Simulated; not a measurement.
# B₂H₂ (triplet): from Hartree-Fock to the top rungs at scale of all distances = 1.100, 6-31G, part 2 of 2

Gaussian basis; 6-31G, core rule «outside noble gas», up to 2 orbitals frozen. The steps go on from the part before.

## Step 10: CASSCF and MRCISD+Q, 4 electrons in 4 orbitals

File in.yaml:

```yaml
crystal:
  periodic: [false, false, false]
  atoms:
    - {symbol: B, position_ang: [0.000000, 0.000000, 0.743191]}
    - {symbol: B, position_ang: [0.000000, 0.000000, -1.000399]}
    - {symbol: H, position_ang: [0.000000, 1.152655, 1.379389]}
    - {symbol: H, position_ang: [0.000000, -1.152655, 1.379389]}
basis:
  gaussian: {orbitals: 6-31G}
magnetization: {spin_polarized: false, initial_magnetization: 2}
correlation: {method: fic_mrcisd_q, electrons: outside_noble_gas, active_space: {window: {electrons: 4, orbitals: 4}}}
```

Run with:

```console
$ dft run in.yaml --threads 1 --pin off --events-out ev --progress --plain --max-ram 2393MiB
```

The log of the run:

```text
Functional definition: HF
  name "HF"
  cite "Fock, Z. Phys. 61, 126 (1930) doi:10.1007/BF01340294"
  parent pbe
  exchange = exact_x
  correlation = 0
316 factors; integrals over basis functions are off by at most 3.1e-4 eV
mean field evaluation 1: about -1368.4500 eV, gradient 1.0e1 eV
mean field evaluation 2: about -1368.4496 eV, gradient 1.0e1 eV
mean field evaluation 4: about -1369.8624 eV, gradient 2.4e0 eV
mean field evaluation 8: about -1370.1489 eV, gradient 3.8e-2 eV
mean field evaluation 16: about -1370.1486 eV, gradient 1.9e-1 eV
mean field -1370.14884567 eV, -50.3520413581 hartree, gradient 1.9e-6 eV, S^2 2.000000; 2 other end points of the search recorded, 0 dependent functions left out
reference -1370.14884567 eV, -50.3520413581 hartree; 7, 5 occupied and 15, 17 virtual orbitals, 316 factors
state -1370.59921581 eV, -50.3685921556 hartree
contracted CI cycle   1: correlation 0.00000000 eV, 0.0000000000 hartree, residual 9.90e0 eV
contracted CI cycle   2: correlation -2.15598276 eV, -0.0792309051 hartree, residual 2.04e0 eV
contracted CI cycle   3: correlation -2.28861140 eV, -0.0841049177 hartree, residual 8.74e-1 eV
contracted CI cycle   4: correlation -2.31688795 eV, -0.0851440616 hartree, residual 4.18e-1 eV
contracted CI cycle   5: correlation -2.32299514 eV, -0.0853684969 hartree, residual 1.94e-1 eV
contracted CI cycle   6: correlation -2.32397412 eV, -0.0854044737 hartree, residual 6.64e-2 eV
contracted CI cycle   7: correlation -2.32408835 eV, -0.0854086714 hartree, residual 2.28e-2 eV
contracted CI cycle   8: correlation -2.32410210 eV, -0.0854091770 hartree, residual 9.60e-3 eV
contracted CI cycle   9: correlation -2.32410426 eV, -0.0854092561 hartree, residual 4.31e-3 eV
contracted CI cycle  10: correlation -2.32410473 eV, -0.0854092733 hartree, residual 1.79e-3 eV
contracted CI cycle  11: correlation -2.32410482 eV, -0.0854092768 hartree, residual 7.94e-4 eV
state -1370.59921581 eV, -50.3685921556 hartree; corrected -1373.11360833 eV, -50.4609943762 hartree
Total energy: -1373.11360833 eV, -50.4609943762 hartree
```

Run time: 0.39 s. Hardware: 1 thread of Arm Neoverse V2, shared host.

From the report: 18 determinants; active occupations 1.98, 1.00, 1.00, 0.02.

## Step 11: CASSCF and NEVPT2, 4 electrons in 4 orbitals

Edit in.yaml of step 10 so:

```diff
@@ -10,2 +10,2 @@
 magnetization: {spin_polarized: false, initial_magnetization: 2}
-correlation: {method: fic_mrcisd_q, electrons: outside_noble_gas, active_space: {window: {electrons: 4, orbitals: 4}}}
+correlation: {method: sc_nevpt2, electrons: outside_noble_gas, active_space: {window: {electrons: 4, orbitals: 4}}}
```

Same command.

The log of the run:

```text
Functional definition: HF
  name "HF"
  cite "Fock, Z. Phys. 61, 126 (1930) doi:10.1007/BF01340294"
  parent pbe
  exchange = exact_x
  correlation = 0
316 factors; integrals over basis functions are off by at most 3.1e-4 eV
mean field evaluation 1: about -1368.4500 eV, gradient 1.0e1 eV
mean field evaluation 2: about -1368.4496 eV, gradient 1.0e1 eV
mean field evaluation 4: about -1369.8624 eV, gradient 2.4e0 eV
mean field evaluation 8: about -1370.1489 eV, gradient 3.8e-2 eV
mean field evaluation 16: about -1370.1486 eV, gradient 1.9e-1 eV
mean field -1370.14884567 eV, -50.3520413581 hartree, gradient 1.9e-6 eV, S^2 2.000000; 2 other end points of the search recorded, 0 dependent functions left out
reference -1370.14884567 eV, -50.3520413581 hartree; 7, 5 occupied and 15, 17 virtual orbitals, 316 factors
state -1370.59921581 eV, -50.3685921556 hartree
state -1370.59921581 eV, -50.3685921556 hartree; corrected -1372.31081101 eV, -50.4314921190 hartree
Total energy: -1372.31081101 eV, -50.4314921190 hartree
```

It took 0.18 s on 1 thread of Arm Neoverse V2, shared host.

From the report: 18 determinants; active occupations 1.98, 1.00, 1.00, 0.02.

## Step 12: CASSCF and MRCISD+Q, 8 electrons in 10 orbitals

Edit in.yaml of step 11 so:

```diff
@@ -10,2 +10,2 @@
 magnetization: {spin_polarized: false, initial_magnetization: 2}
-correlation: {method: sc_nevpt2, electrons: outside_noble_gas, active_space: {window: {electrons: 4, orbitals: 4}}}
+correlation: {method: fic_mrcisd_q, electrons: outside_noble_gas, active_space: {window: {electrons: 8, orbitals: 10}, shells: [{species: B, l: s, shell: 2}, {species: B, l: p, shell: 2}, {species: H, l: s, shell: 1}]}}
```

The command is unchanged.

The log of the run:

```text
Functional definition: HF
  name "HF"
  cite "Fock, Z. Phys. 61, 126 (1930) doi:10.1007/BF01340294"
  parent pbe
  exchange = exact_x
  correlation = 0
509 factors; integrals over basis functions are off by at most 1.6e-7 eV
mean field evaluation 1: about -1368.4500 eV, gradient 1.0e1 eV
mean field evaluation 2: about -1368.4497 eV, gradient 1.0e1 eV
mean field evaluation 4: about -1369.8625 eV, gradient 2.4e0 eV
mean field evaluation 8: about -1370.1490 eV, gradient 3.8e-2 eV
mean field evaluation 16: about -1370.1486 eV, gradient 1.7e-1 eV
mean field -1370.14888390 eV, -50.3520427629 hartree, gradient 1.8e-6 eV, S^2 2.000000; 2 other end points of the search recorded, 0 dependent functions left out
reference -1370.14888390 eV, -50.3520427629 hartree; 7, 5 occupied and 15, 17 virtual orbitals, 509 factors
state -1372.32709856 eV, -50.4320906754 hartree
contracted CI cycle   1: correlation 0.00000000 eV, 0.0000000000 hartree, residual 6.09e0 eV
contracted CI cycle   2: correlation -0.76569963 eV, -0.0281389422 hartree, residual 1.35e0 eV
contracted CI cycle   3: correlation -0.79893332 eV, -0.0293602580 hartree, residual 2.60e-1 eV
contracted CI cycle   4: correlation -0.80022164 eV, -0.0294076030 hartree, residual 5.86e-2 eV
contracted CI cycle   5: correlation -0.80027961 eV, -0.0294097332 hartree, residual 1.30e-2 eV
contracted CI cycle   6: correlation -0.80028246 eV, -0.0294098379 hartree, residual 2.84e-3 eV
contracted CI cycle   7: correlation -0.80028260 eV, -0.0294098430 hartree, residual 6.28e-4 eV
state -1372.32709856 eV, -50.4320906754 hartree; corrected -1373.14234785 eV, -50.4620505341 hartree
Total energy: -1373.14234785 eV, -50.4620505341 hartree
Checks for a lower state left out: starts, orbital_swaps
```

Run time: 4.4 s. Hardware: 1 thread of Arm Neoverse V2, shared host; peak memory 0.51 GiB.

From the report: 11,000 determinants; active occupations 1.97, 1.96, 1.94, 1.00, 0.98, 0.04, 0.03, 0.03, 0.02, 0.02.

## Step 13: CASSCF and MRCISD+Q(relaxed), 8 electrons in 10 orbitals

File in.yaml:

```yaml
crystal:
  periodic: [false, false, false]
  atoms:
    - {symbol: B, position_ang: [0.000000, 0.000000, 0.743191]}
    - {symbol: B, position_ang: [0.000000, 0.000000, -1.000399]}
    - {symbol: H, position_ang: [0.000000, 1.152655, 1.379389]}
    - {symbol: H, position_ang: [0.000000, -1.152655, 1.379389]}
basis:
  gaussian: {orbitals: 6-31G}
magnetization: {spin_polarized: false, initial_magnetization: 2}
correlation: {method: fic_mrcisd_q_relaxed, electrons: outside_noble_gas, active_space: {window: {electrons: 8, orbitals: 10}, shells: [{species: B, l: s, shell: 2}, {species: B, l: p, shell: 2}, {species: H, l: s, shell: 1}]}}
```

Same command.

The log of the run:

```text
Functional definition: HF
  name "HF"
  cite "Fock, Z. Phys. 61, 126 (1930) doi:10.1007/BF01340294"
  parent pbe
  exchange = exact_x
  correlation = 0
509 factors; integrals over basis functions are off by at most 1.6e-7 eV
mean field evaluation 1: about -1368.4500 eV, gradient 1.0e1 eV
mean field evaluation 2: about -1368.4497 eV, gradient 1.0e1 eV
mean field evaluation 4: about -1369.8625 eV, gradient 2.4e0 eV
mean field evaluation 8: about -1370.1490 eV, gradient 3.8e-2 eV
mean field evaluation 16: about -1370.1486 eV, gradient 1.7e-1 eV
mean field -1370.14888390 eV, -50.3520427629 hartree, gradient 1.8e-6 eV, S^2 2.000000; 2 other end points of the search recorded, 0 dependent functions left out
reference -1370.14888390 eV, -50.3520427629 hartree; 7, 5 occupied and 15, 17 virtual orbitals, 509 factors
state -1372.32709856 eV, -50.4320906754 hartree
contracted CI cycle   1: correlation 0.00000000 eV, 0.0000000000 hartree, residual 6.09e0 eV
contracted CI cycle   2: correlation -0.76569963 eV, -0.0281389422 hartree, residual 1.48e0 eV
contracted CI cycle   3: correlation -0.80489480 eV, -0.0295793384 hartree, residual 4.73e-1 eV
contracted CI cycle   4: correlation -0.80909371 eV, -0.0297336453 hartree, residual 1.96e-1 eV
contracted CI cycle   5: correlation -0.81000059 eV, -0.0297669725 hartree, residual 1.07e-1 eV
contracted CI cycle   6: correlation -0.81032147 eV, -0.0297787647 hartree, residual 6.45e-2 eV
contracted CI cycle   7: correlation -0.81042452 eV, -0.0297825519 hartree, residual 3.44e-2 eV
contracted CI cycle   8: correlation -0.81044655 eV, -0.0297833614 hartree, residual 1.38e-2 eV
contracted CI cycle   9: correlation -0.81044980 eV, -0.0297834807 hartree, residual 5.52e-3 eV
contracted CI cycle  10: correlation -0.81045042 eV, -0.0297835036 hartree, residual 2.59e-3 eV
contracted CI cycle  11: correlation -0.81045056 eV, -0.0297835087 hartree, residual 1.32e-3 eV
state -1372.32709856 eV, -50.4320906754 hartree; corrected -1373.15314676 eV, -50.4624473869 hartree
Total energy: -1373.15314676 eV, -50.4624473869 hartree
Checks for a lower state left out: starts, orbital_swaps
```

Wall time 5.5 s (1 thread of Arm Neoverse V2, shared host); peak memory 0.52 GiB.

From the report: 11,000 determinants; active occupations 1.97, 1.96, 1.94, 1.00, 0.98, 0.04, 0.03, 0.03, 0.02, 0.02.

## Step 14: CASSCF and NEVPT2, 8 electrons in 10 orbitals

File in.yaml:

```yaml
crystal:
  periodic: [false, false, false]
  atoms:
    - {symbol: B, position_ang: [0.000000, 0.000000, 0.743191]}
    - {symbol: B, position_ang: [0.000000, 0.000000, -1.000399]}
    - {symbol: H, position_ang: [0.000000, 1.152655, 1.379389]}
    - {symbol: H, position_ang: [0.000000, -1.152655, 1.379389]}
basis:
  gaussian: {orbitals: 6-31G}
magnetization: {spin_polarized: false, initial_magnetization: 2}
correlation: {method: sc_nevpt2, electrons: outside_noble_gas, active_space: {window: {electrons: 8, orbitals: 10}, shells: [{species: B, l: s, shell: 2}, {species: B, l: p, shell: 2}, {species: H, l: s, shell: 1}]}}
```

The command is unchanged.

The log of the run:

```text
Functional definition: HF
  name "HF"
  cite "Fock, Z. Phys. 61, 126 (1930) doi:10.1007/BF01340294"
  parent pbe
  exchange = exact_x
  correlation = 0
509 factors; integrals over basis functions are off by at most 1.6e-7 eV
mean field evaluation 1: about -1368.4500 eV, gradient 1.0e1 eV
mean field evaluation 2: about -1368.4497 eV, gradient 1.0e1 eV
mean field evaluation 4: about -1369.8625 eV, gradient 2.4e0 eV
mean field evaluation 8: about -1370.1490 eV, gradient 3.8e-2 eV
mean field evaluation 16: about -1370.1486 eV, gradient 1.7e-1 eV
mean field -1370.14888390 eV, -50.3520427629 hartree, gradient 1.8e-6 eV, S^2 2.000000; 2 other end points of the search recorded, 0 dependent functions left out
reference -1370.14888390 eV, -50.3520427629 hartree; 7, 5 occupied and 15, 17 virtual orbitals, 509 factors
state -1372.32709856 eV, -50.4320906754 hartree
state -1372.32709856 eV, -50.4320906754 hartree; corrected -1372.92492855 eV, -50.4540605222 hartree
Total energy: -1372.92492855 eV, -50.4540605222 hartree
Checks for a lower state left out: starts, orbital_swaps
```

It took 2.7 s on 1 thread of Arm Neoverse V2, shared host.

From the report: 11,000 determinants; active occupations 1.97, 1.96, 1.94, 1.00, 0.98, 0.04, 0.03, 0.03, 0.02, 0.02.

## Step 15: Full CI

Edit in.yaml of step 14 so:

```diff
@@ -10,2 +10,2 @@
 magnetization: {spin_polarized: false, initial_magnetization: 2}
-correlation: {method: sc_nevpt2, electrons: outside_noble_gas, active_space: {window: {electrons: 8, orbitals: 10}, shells: [{species: B, l: s, shell: 2}, {species: B, l: p, shell: 2}, {species: H, l: s, shell: 1}]}}
+correlation: {method: fci, electrons: outside_noble_gas}
```

Launched as before.

The log of the run:

```text
Functional definition: HF
  name "HF"
  cite "Fock, Z. Phys. 61, 126 (1930) doi:10.1007/BF01340294"
  parent pbe
  exchange = exact_x
  correlation = 0
509 factors; integrals over basis functions are off by at most 1.6e-7 eV
mean field evaluation 1: about -1368.4500 eV, gradient 1.0e1 eV
mean field evaluation 2: about -1368.4497 eV, gradient 1.0e1 eV
mean field evaluation 4: about -1369.8625 eV, gradient 2.4e0 eV
mean field evaluation 8: about -1370.1490 eV, gradient 3.8e-2 eV
mean field evaluation 16: about -1370.1486 eV, gradient 1.7e-1 eV
mean field -1370.14888390 eV, -50.3520427629 hartree, gradient 1.8e-6 eV, S^2 2.000000; 2 other end points of the search recorded, 0 dependent functions left out
mean field evaluation 32: about -1370.1655 eV, gradient 2.5e-4 eV
2 core orbitals not correlated: weight in the atoms' cores, before any rotation towards them, 1.000 or more for the frozen orbitals, at most 0.000 for the correlated occupied ones
reference -1370.14888390 eV, -50.3520427629 hartree; 5, 3 occupied and 15, 17 virtual orbitals, 509 factors
state -1373.15151927 eV, -50.4623875776 hartree
Total energy: -1373.15151927 eV, -50.4623875776 hartree
```

Run time: 39 s. Hardware: 1 thread of Arm Neoverse V2, shared host; peak memory 0.64 GiB.

From the report: 5,855,680 determinants, symmetry B1.

## Step 16: How many determinants matter

Natural occupations of the FCI state about the gap (report; correlated orbitals 1 to 10): 1.966, 1.953, 1.931, 0.996, 0.977, 0.040, 0.035, 0.031, 0.022, 0.021. The count of effectively unpaired electrons, Σ n²(2 − n)², is 2.05; a single determinant of this spin has 2.

## Step 17: All levels against the top one

The yardstick is full CI for this spin, exact in this basis with these frozen cores. Rows without a time come out of other runs: HF, MP2 and CCSD of CCSD(T), CCSDT of CCSDT(Q), CASSCF and MRCISD of the multireference runs. The times of RCCSD(T), UCCSD(T) include forces.

Differences are taken before rounding.

| method | energy from the lowest RHF (kJ/mol) | from FCI (kJ/mol) | time |
| --- | --- | --- | --- |
| RHF | 0.0 | +289.7 |  |
| UHF | -1.6 | +288.1 |  |
| RMP2 | -202.2 | +87.5 |  |
| UMP2 | -203.2 | +86.5 |  |
| CISD | -264.7 | +25.0 | 0.51 s |
| RCCSD | -278.1 | +11.6 |  |
| UCCSD | -278.2 | +11.5 |  |
| RCCSD(T) | -286.1 | +3.6 | 0.57 s |
| UCCSD(T) | -286.2 | +3.6 | 0.57 s |
| BCCD(T) | -286.5 | +3.2 | 0.48 s |
| RCCSDT | -289.3 | +0.4 |  |
| UCCSDT | -289.3 | +0.4 |  |
| CISDTQ | -288.9 | +0.8 | 4.2 s |
| RCCSDT(Q) | -289.6 | +0.1 | 2.4 s |
| UCCSDT(Q) | -289.6 | +0.1 | 2.2 s |
| CASSCF pair | -43.5 | +246.3 |  |
| NEVPT2 pair | -208.6 | +81.1 | 0.18 s |
| MRCISD pair | -267.7 | +22.0 |  |
| MRCISD+Q pair | -286.1 | +3.7 | 0.39 s |
| CASSCF valence | -210.2 | +79.5 |  |
| NEVPT2 valence | -267.9 | +21.9 | 2.7 s |
| MRCISD valence | -287.4 | +2.3 |  |
| MRCISD+Q valence | -288.8 | +0.9 | 4.4 s |
| MRCISD+Q(relaxed) valence | -289.9 | -0.2 | 5.5 s |
| FCI | -289.7 | 0 | 39 s |

Among the levels timed on like hardware and quicker than the yardstick, those that no quicker one beats, quickest first: NEVPT2 pair (0.18 s, +81.1 kJ/mol); MRCISD+Q pair (0.39 s, +3.7 kJ/mol); BCCD(T) (0.48 s, +3.2 kJ/mol); UCCSDT(Q) (2.2 s, +0.1 kJ/mol).

## Step 18: Results

The summary covers parts 1 to 2.

| quantity | value |
| --- | --- |
| FCI below the RHF energy | -3.0027 eV |
| RMP2 from FCI | +87.5 kJ/mol |
| UMP2 from FCI | +86.5 kJ/mol |
| RCCSD from FCI | +11.6 kJ/mol |
| RCCSD(T) from FCI | +3.6 kJ/mol |
| UCCSD(T) from FCI | +3.6 kJ/mol |
| RCCSDT(Q) from FCI | +0.1 kJ/mol |
| UCCSDT(Q) from FCI | +0.1 kJ/mol |
| NEVPT2 pair from FCI | +81.1 kJ/mol |
| MRCISD+Q pair from FCI | +3.7 kJ/mol |
| NEVPT2 valence from FCI | +21.9 kJ/mol |
| levels within 1 kcal/mol (43 meV) | RCCSD(T), UCCSD(T), BCCD(T), RCCSDT, UCCSDT, CISDTQ, RCCSDT(Q), UCCSDT(Q), MRCISD+Q pair, MRCISD valence, MRCISD+Q valence, MRCISD+Q(relaxed) valence |
| T1 diagnostic | 0.039 |
| effectively unpaired electrons | 2.05 |

What this shows: RCCSD(T) lands +3.6 kJ/mol from the yardstick (1.3 % of the correlation energy). One determinant dominates. Of the multireference levels listed MRCISD+Q(relaxed) valence comes nearest in total energy (-0.2 kJ/mol), which doesn't show that its space is the better one. These misses are within one basis, not against nature; the frozen cores of restricted and unrestricted runs differ, which can shift their rows.

For cost: UCCSDT(Q) gets within 0.1 kJ/mol in 2.2 s, where FCI took 39 s; the quickest level in the cost chart, NEVPT2 pair, takes 0.18 s and misses by 81.1 kJ/mol.
